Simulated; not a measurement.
# BNH (quartet): correlated methods under varied settings at distance B1–H3 = 1.653 Å

What do other methods and options give for BNH (quartet) at this geometry, and how long do they take?

The runs use an electronic-structure code, Gaussian basis; the settings change from run to run.

17 further runs of the same task are left out: 12 that didn't finish, 5 set aside as unsound or not needed.

## Step 1: The system

The geometry derives from a PBE0/def2-TZVP stationary point (not a proven minimum). One bond is set to the value named and the two fragments are kept rigid.

3 atoms, charge 0, spin multiplicity 4.

Atoms are counted from 1 here; the program's logs count them from 0.

Bond lengths: B1–N2 1.503 Å.

Geometry (Å):

```csv
atom,x (Å),y (Å),z (Å)
B1,0.0000,-0.1991,0.7624
N2,0.0000,0.0736,-0.7156
H3,0.0000,1.1129,1.7679
```

## Step 2: MRCISD+Q(relaxed)(3,7)/6-31G

in.yaml

```yaml
crystal:
  periodic: [false, false, false]
  atoms:
    - {symbol: B, position_ang: [0.000000, -0.199080, 0.762352]}
    - {symbol: N, position_ang: [0.000000, 0.073573, -0.715637]}
    - {symbol: H, position_ang: [0.000000, 1.112913, 1.767878]}
basis:
  gaussian: {orbitals: 6-31G}
magnetization: {spin_polarized: false, initial_magnetization: 3}
correlation: {method: fic_mrcisd_q_relaxed, electrons: outside_noble_gas, active_space: {window: {electrons: 3, orbitals: 7}}}
```

Launch:

```bash
$ dft run in.yaml --threads 1 --pin off --events-out ev --progress --plain --max-ram 2393MiB
```

Log, shortened:

```text
Functional definition: HF
  name "HF"
  cite "Fock, Z. Phys. 61, 126 (1930) doi:10.1007/BF01340294"
  parent pbe
[...]
290 factors; integrals over basis functions are off by at most 2.6e-4 eV
[...]
mean field -2163.05003758 eV, -79.4906227132 hartree, gradient 3.0e-6 eV, S^2 3.750000; 6 other end points of the search recorded, 0 dependent functions left out
reference -2163.05003758 eV, -79.4906227132 hartree; 8, 5 occupied and 12, 15 virtual orbitals, 290 factors
state -2163.23231591 eV, -79.4973213183 hartree
contracted CI cycle   1: correlation 0.00000000 eV, 0.0000000000 hartree, residual 1.28e1 eV
contracted CI cycle   2: correlation -2.67375347 eV, -0.0982586278 hartree, residual 3.54e0 eV
contracted CI cycle   3: correlation -2.95667871 eV, -0.1086559386 hartree, residual 1.55e0 eV
contracted CI cycle   4: correlation -3.01091561 eV, -0.1106491079 hartree, residual 6.16e-1 eV
contracted CI cycle   5: correlation -3.01974809 eV, -0.1109736954 hartree, residual 2.55e-1 eV
contracted CI cycle   6: correlation -3.02165918 eV, -0.1110439268 hartree, residual 1.41e-1 eV
contracted CI cycle   7: correlation -3.02235023 eV, -0.1110693222 hartree, residual 8.37e-2 eV
contracted CI cycle   8: correlation -3.02257907 eV, -0.1110777320 hartree, residual 4.75e-2 eV
contracted CI cycle   9: correlation -3.02263800 eV, -0.1110798979 hartree, residual 2.09e-2 eV
contracted CI cycle  10: correlation -3.02264827 eV, -0.1110802753 hartree, residual 1.02e-2 eV
contracted CI cycle  11: correlation -3.02265100 eV, -0.1110803754 hartree, residual 5.56e-3 eV
contracted CI cycle  12: correlation -3.02265190 eV, -0.1110804085 hartree, residual 2.99e-3 eV
contracted CI cycle  13: correlation -3.02265214 eV, -0.1110804172 hartree, residual 1.30e-3 eV
state -2163.23231591 eV, -79.4973213183 hartree; corrected -2166.50124599 eV, -79.6174522827 hartree
Total energy: -2166.50124599 eV, -79.6174522827 hartree
```

Run time: 2 s. Hardware: 1 thread of Arm Neoverse V1, shared host.

From the report: 19 determinants; active occupations 1.00, 1.00, 1.00, 0.00, 0.00, 0.00, 0.00.

## Step 3: MP2 on ROHF/STO-3G

in.yaml

```yaml
crystal:
  periodic: [false, false, false]
  atoms:
    - {symbol: B, position_ang: [0.000000, -0.199080, 0.762352]}
    - {symbol: N, position_ang: [0.000000, 0.073573, -0.715637]}
    - {symbol: H, position_ang: [0.000000, 1.112913, 1.767878]}
basis:
  gaussian: {orbitals: STO-3G}
magnetization: {spin_polarized: false, initial_magnetization: 3}
correlation: {method: mp2, electrons: outside_noble_gas}
output: {forces: true}
```

Same command.

Log, shortened:

```text
Functional definition: HF
  name "HF"
  cite "Fock, Z. Phys. 61, 126 (1930) doi:10.1007/BF01340294"
  parent pbe
[...]
143 factors; integrals over basis functions are off by at most 2.8e-5 eV
[...]
mean field -2135.27836105 eV, -78.4700324248 hartree, gradient 1.7e-6 eV, S^2 3.750000; 4 other end points of the search recorded, 0 dependent functions left out
2 core orbitals not correlated: weight in the atoms' cores, before any rotation towards them, 1.000 or more for the frozen orbitals, at most 0.000 for the correlated occupied ones
reference -2135.27836105 eV, -78.4700324248 hartree; 6, 3 occupied and 3, 6 virtual orbitals, 143 factors
second order -1.26520644 eV of doubles, -0.04663248 eV of singles
[...]
Total energy: -2136.59019997 eV, -78.5182416160 hartree
Atom 0 at     0.000000    -0.199080     0.762352 Å, force    -0.000000     3.905711     5.131756 eV/Å
Atom 1 at     0.000000     0.073573    -0.715637 Å, force     0.000000     0.503712    -1.495715 eV/Å
Atom 2 at     0.000000     1.112913     1.767878 Å, force    -0.000000    -4.409423    -3.636042 eV/Å
Dipole moment:    -0.000000    -0.157597     0.081647 e Å
```

It took 0.15 s on 1 thread of Arm Neoverse V1, shared host.

## Step 4: BCCD(T) on UHF/6-31++G**

in.yaml

```yaml
crystal:
  periodic: [false, false, false]
  atoms:
    - {symbol: B, position_ang: [0.000000, -0.199080, 0.762352]}
    - {symbol: N, position_ang: [0.000000, 0.073573, -0.715637]}
    - {symbol: H, position_ang: [0.000000, 1.112913, 1.767878]}
basis:
  gaussian: {orbitals: "6-31++G**"}
magnetization: {spin_polarized: true, initial_magnetization: 3}
hamiltonian: {pseudopotentials: {relativity: scalar}}
correlation: {method: bccd_t, electrons: outside_noble_gas}
```

Same command.

Log, shortened:

```text
Functional definition: HF
  name "HF"
  cite "Fock, Z. Phys. 61, 126 (1930) doi:10.1007/BF01340294"
  parent pbe
[...]
397 factors; integrals over basis functions are off by at most 1.4e-3 eV
[...]
mean field -2165.05263445 eV, -79.5642167905 hartree, gradient 5.6e-6 eV, S^2 3.792524; 5 other end points of the search recorded, 0 dependent functions left out
determinant -2165.05263445 eV, -79.5642167905 hartree, with singles and doubles -2170.13494210 eV, -79.7509881517 hartree
determinant -2163.31058544 eV, -79.5001976702 hartree, with singles and doubles -2168.80478664 eV, -79.7021058405 hartree
determinant -2162.86702580 eV, -79.4838971541 hartree, with singles and doubles -2167.85829328 eV, -79.6673228511 hartree
2 core orbitals not correlated: weight in the atoms' cores, before any rotation towards them, 1.000 or more for the frozen orbitals, at most 0.000 for the correlated occupied ones
reference -2165.05263445 eV, -79.5642167905 hartree; 6, 3 occupied and 36, 39 virtual orbitals, 397 factors
second order -4.19264367 eV of doubles, -0.00000000 eV of singles
cycle   1  -5.07565487 eV  change   -2.1e-1 eV  update   2.3e-2
[...]
cycle  14  -5.09402803 eV  change    2.2e-6 eV  update   5.3e-6
perturbative correction -0.16121513 eV, -0.0059245468 hartree
Total energy: -2170.30787761 eV, -79.7573434145 hartree
Relativity: scalar
```

Run time: 2.1 s. Hardware: 1 thread of Arm Neoverse V1, shared host.

From the report: ⟨S²⟩ of the determinant 3.793 (pure quartet: 3.75); correlation -5.2552 eV; largest double amplitude 0.04.

## Step 5: NEVPT2(5,5)/cc-pVDZ

in.yaml

```yaml
crystal:
  periodic: [false, false, false]
  atoms:
    - {symbol: B, position_ang: [0.000000, -0.199080, 0.762352]}
    - {symbol: N, position_ang: [0.000000, 0.073573, -0.715637]}
    - {symbol: H, position_ang: [0.000000, 1.112913, 1.767878]}
basis:
  gaussian: {orbitals: cc-pVDZ}
magnetization: {spin_polarized: false, initial_magnetization: 3}
correlation: {method: sc_nevpt2, electrons: all, active_space: {window: {electrons: 5, orbitals: 5}}}
output: {forces: true}
```

Same command.

Log, shortened:

```text
Functional definition: HF
  name "HF"
  cite "Fock, Z. Phys. 61, 126 (1930) doi:10.1007/BF01340294"
  parent pbe
[...]
313 factors; integrals over basis functions are off by at most 1.1e-3 eV
[...]
mean field -2164.01441200 eV, -79.5260628192 hartree, gradient 2.6e-6 eV, S^2 3.750000; 3 other end points of the search recorded, 0 dependent functions left out
reference -2164.01441200 eV, -79.5260628192 hartree; 8, 5 occupied and 25, 28 virtual orbitals, 313 factors
state -2164.70433572 eV, -79.5514170483 hartree
state -2164.70433572 eV, -79.5514170483 hartree; corrected -2168.60582826 eV, -79.6947942549 hartree
[...]
Total energy: -2168.60582826 eV, -79.6947942549 hartree
Atom 0 at     0.000000    -0.199080     0.762352 Å, force     0.000000     2.332694     1.735395 eV/Å
Atom 1 at     0.000000     0.073573    -0.715637 Å, force    -0.000000     0.089030     0.278893 eV/Å
Atom 2 at     0.000000     1.112913     1.767878 Å, force     0.000000    -2.421723    -2.014288 eV/Å
Dipole moment:     0.000000    -0.118375     0.051919 e Å
```

Run time: 0.66 s. Hardware: 1 thread of Arm Neoverse V1, shared host.

From the report: 17 determinants; active occupations 1.95, 1.00, 1.00, 1.00, 0.05.

## Step 6: CCSD on ROHF/cc-pVDZ

Edit in.yaml of step 5 so:

```diff
@@ -9,3 +9,2 @@
 magnetization: {spin_polarized: false, initial_magnetization: 3}
-correlation: {method: sc_nevpt2, electrons: all, active_space: {window: {electrons: 5, orbitals: 5}}}
-output: {forces: true}
+correlation: {method: ccsd, electrons: outside_noble_gas}
```

Same command.

Log, shortened:

```text
Functional definition: HF
  name "HF"
  cite "Fock, Z. Phys. 61, 126 (1930) doi:10.1007/BF01340294"
  parent pbe
[...]
313 factors; integrals over basis functions are off by at most 1.1e-3 eV
[...]
mean field -2164.01441200 eV, -79.5260628192 hartree, gradient 2.6e-6 eV, S^2 3.750000; 4 other end points of the search recorded, 0 dependent functions left out
[...]
determinant -2164.01441200 eV, -79.5260628192 hartree, with singles and doubles -2169.31912366 eV, -79.7210073773 hartree
determinant -2162.15806517 eV, -79.4578433316 hartree, with singles and doubles -2168.00319722 eV, -79.6726479726 hartree
determinant -2161.28647607 eV, -79.4258130229 hartree, with singles and doubles -2167.08126561 eV, -79.6387676107 hartree
2 core orbitals not correlated: weight in the atoms' cores, before any rotation towards them, 1.000 or more for the frozen orbitals, at most 0.000 for the correlated occupied ones
reference -2164.01441200 eV, -79.5260628192 hartree; 6, 3 occupied and 25, 28 virtual orbitals, 313 factors
second order -4.25182101 eV of doubles, -0.11761042 eV of singles
cycle   1  -5.30546507 eV  change   -7.5e-4 eV  update   3.6e-3
[...]
cycle  10  -5.31104987 eV  change   -6.7e-6 eV  update   6.1e-6
Total energy: -2169.32546187 eV, -79.7212403021 hartree
```

Wall time 1.2 s (1 thread of Arm Neoverse V1, shared host).

From the report: correlation -5.3110 eV; T1 0.035; largest double amplitude 0.08.

## Step 7: CASSCF(3,5)/6-31G*

Edit in.yaml of step 6 so:

```diff
@@ -7,4 +7,6 @@
 basis:
-  gaussian: {orbitals: cc-pVDZ}
+  gaussian: {orbitals: "6-31G*"}
 magnetization: {spin_polarized: false, initial_magnetization: 3}
-correlation: {method: ccsd, electrons: outside_noble_gas}
+hamiltonian: {pseudopotentials: {relativity: scalar}}
+correlation: {active_space: {window: {electrons: 3, orbitals: 5}}}
+accuracy: high
```

The command is unchanged.

Log:

```text
Functional definition: HF
  name "HF"
  cite "Fock, Z. Phys. 61, 126 (1930) doi:10.1007/BF01340294"
  parent pbe
  exchange = exact_x
  correlation = 0
612 factors; integrals over basis functions are off by at most 3.0e-9 eV
mean field evaluation 1: about -2162.8539 eV, gradient 1.1e1 eV
mean field evaluation 2: about -2162.8552 eV, gradient 1.1e1 eV
mean field evaluation 4: about -2164.4728 eV, gradient 3.1e0 eV
mean field evaluation 8: about -2164.6943 eV, gradient 2.4e-1 eV
mean field evaluation 16: about -2158.4671 eV, gradient 2.6e1 eV
mean field evaluation 32: about -2164.6810 eV, gradient 6.3e-1 eV
mean field -2164.69665684 eV, -79.5511348546 hartree, gradient 4.6e-8 eV, S^2 3.750000; 4 other end points of the search recorded, 0 dependent functions left out
reference -2164.69665684 eV, -79.5511348546 hartree; 8, 5 occupied and 24, 27 virtual orbitals, 612 factors
state -2164.83740965 eV, -79.5563074251 hartree
Total energy: -2164.83740965 eV, -79.5563074251 hartree
Relativity: scalar
```

Run time: 0.89 s. Hardware: 1 thread of Arm Neoverse V1, shared host.

From the report: 10 determinants; active occupations 1.00, 1.00, 1.00, 0.00, 0.00.

## Step 8: All runs side by side

Where basis and cores are those of an earlier FCI/6-31G run (-2166.5179 eV), and the state is the same kind, the miss against it is given.

```
                                    level         correlated  functions  energy (eV)  from FCI (meV)    time
             MRCISD+Q(relaxed)(3,7)/6-31G  outside noble gas         20   -2166.5012            16.7     2 s
                       MP2 on ROHF/STO-3G  outside noble gas         11   -2136.5902                  0.15 s
BCCD(T) on UHF/6-31++G** (relativity set)  outside noble gas         44   -2170.3079                   2.1 s
                      NEVPT2(5,5)/cc-pVDZ                all         33   -2168.6058                  0.66 s
                     CCSD on ROHF/cc-pVDZ  outside noble gas         33   -2169.3255                   1.2 s
      CASSCF(3,5)/6-31G* (relativity set)                            32   -2164.8374                  0.89 s
```

## Step 9: Results

| quantity | value |
| --- | --- |
| runs | 6 |
| quickest | MP2 on ROHF/STO-3G, 0.15 s |
| slowest | BCCD(T) on UHF/6-31++G** (relativity set), 2.1 s |

In words: Total energies in different bases, with other cores or another treatment of relativity can't be set against each other. BCCD(T) on UHF/6-31++G** (relativity set) took 14 times as long as MP2 on ROHF/STO-3G; the jobs differ in more than the method.
